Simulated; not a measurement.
Bulk crystal (BeBr₂) after relaxation:

```
Be Br
1.0
    -2.91959    5.42066    2.75695
     2.91959   -5.42066    2.75695
     2.91959    5.42066   -2.75695
Be Br
2 4
Cartesian
  0.0000 0.0000 1.3785
  0.0000 0.0000 4.1354
  1.1952 1.1976 0.0000
  1.7244 4.2231 2.7569
  1.1952 -1.1976 2.7569
  1.7244 6.6182 0.0000
```

Miller indices refer to the conventional cell of Ibam (No. 72), a = 5.839 Å, b = 10.841 Å, c = 5.514 Å, α = 90.00°, β = 90.00°, γ = 90.00°. The bulk's gap is 5.16 eV.

The (110) slab of 12 planes, 12.2 Å thick with 15 Å of vacuum as cut; outer planes Br (top) and Br (bottom).

Computed with DFT PBEsol, scalar-relativistic, plane waves, PAW. Plane waves to 420 eV, a k mesh through Γ of 5×5×1 on the computed 14-atom cell and Gaussian smearing (0.05 eV); no spin polarisation. The cell repeats along c with a dipole correction in the vacuum.

The slab isn't stoichiometric (Be2Br5), so its surface energy depends on the chemical potentials; it is given with the excess atoms taken from the element's standard state, a limit at which the compound may itself be unstable, so the figure can be too low. The slab's middle planes relax by over 3 % too, so it holds no bulk-like region. Relaxation also shears the slab as a whole, so part of the moves and of the energy gained belongs to the bulk, not to the surface.

Results for the relaxed slab:

| Item | Value |
| --- | --- |
| Surface energy with the excess atoms taken from the elements | 0.53 J/m² |
| Gap of the slab on the mesh | 1.08 eV |

Relaxation lowers the energy by 0.261 J/m² a face; the largest move is 2.257 Å.

```tsv
plane (bottom to top)	atoms	spacing to next, bulk (Å)	relaxed (Å)	change (%)
1	Br	1.901	0.215	-88.7
2	Br	1.136	0.787	-30.7
3	Br	0.484	0.674	+39.1
4	Be2	0.484	0.813	+67.8
5	Br	1.136	0.763	-32.8
6	Br	1.901	1.175	-38.2
7	Br	1.136	0.763	-32.8
8	Br	0.484	0.813	+67.8
9	Be2	0.484	0.674	+39.1
10	Br	1.136	0.788	-30.7
11	Br	1.901	0.215	-88.7
12	Br
```

An odd mesh misses points on the zone edge, so a gap read on it can be too wide. Each cell of BeBr2 holds chains, and where no dispersion correction was added their binding is poorly described.

Timing: 5 of the runs behind this (inputs of 2 to 14 atoms) needed 5.5 s to 11 min of wall time each (median 15 s), on 1 to 2 threads of Intel Xeon Platinum 8488C (Sapphire Rapids), where recorded. For example: PBEsol cell relaxation (6 atoms), 15 s on one thread; PBEsol single point (14 atoms), 71 s on one thread; PBEsol relaxation (14 atoms), 11 min on one thread. Launch command of the longest: `dft run input.yaml --threads 1 --pin off --max-ram 2560MiB --backend cpu --events-out ev --progress --plain --runs-dir out`. Each time covers all that its run computed. Some hosts were shared, so the times are rough. The program was a development build.
